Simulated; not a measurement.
**ZnSiP₂, first-principles data**

ZnSiP2:
```xyz
8
Lattice="-2.6530 2.6530 5.1907 2.6530 -2.6530 5.1907 2.6530 2.6530 -5.1907" Properties=species:S:1:pos:R:3 pbc="T T T"
Zn     0.0000     2.6530     2.5953
Zn     0.0000     0.0000     0.0000
Si     2.6530     0.0000     2.5953
Si     0.0000     0.0000     5.1907
P      1.3265     1.3948    -1.2977
P      1.3265     1.2582     3.8930
P      3.9112     1.3265     1.2977
P     -1.2582     1.3265     6.4884
```

Space group I-42d (No. 122), chalcopyrite; conventional cell a = b = 5.3060 Å, c = 10.3814 Å, α = β = γ = 90.00°.

Method: LDA (plane waves, PAW). Structure relaxed to zero pressure with the same functional. Other levels are named where they apply.

Cell and energy:

- Volume per atom = 18.27 Å³
- Density = 3.53 g/cm³
- Formation energy from the elements (no fitted shifts) = -32 kJ/mol of atoms

Electronic structure:

- Band gap: 1.11 eV (direct)
- Valence-band maximum: at Γ
- Conduction-band minimum: at Γ
- Electron effective mass: 0.24, 0.24, 1.5 mₑ (principal values)
- Hole effective mass: 0.17, 0.36, 0.36 mₑ (principal values)

Mechanics:

- Bulk modulus (Birch–Murnaghan fit) = 97.8 GPa
- Pressure derivative B′ = 4.4

Measured values beside these (the calculation is for a static lattice, so differences also hold thermal and zero-point effects unless the basis says static lattice):

| quantity | measured | LDA | basis and source |
|---|---|---|---|
| gap (eV) | 2.10 | 1.11 | single crystal, optical; temperature not stated; as given in Aaron D. Martinez, Emily L. Warren, Prashun Gorai et al., Energy & Environmental Science (2015), arXiv:1506.05371 |
| a (Å) | 5.399 | 5.306 | room temperature; 293 K; as given in Aaron D. Martinez, Emily L. Warren, Prashun Gorai et al., Energy & Environmental Science (2015), arXiv:1506.05371 |
| c (Å) | 10.450 | 10.381 | room temperature; 293 K; as given in Aaron D. Martinez, Emily L. Warren, Prashun Gorai et al., Energy & Environmental Science (2015), arXiv:1506.05371 |

Symmetry was held in the LDA relaxation. The references are the lowest solids computed at this level, not always the standard phases.

Potentials: the later of the program's two PAW sets.
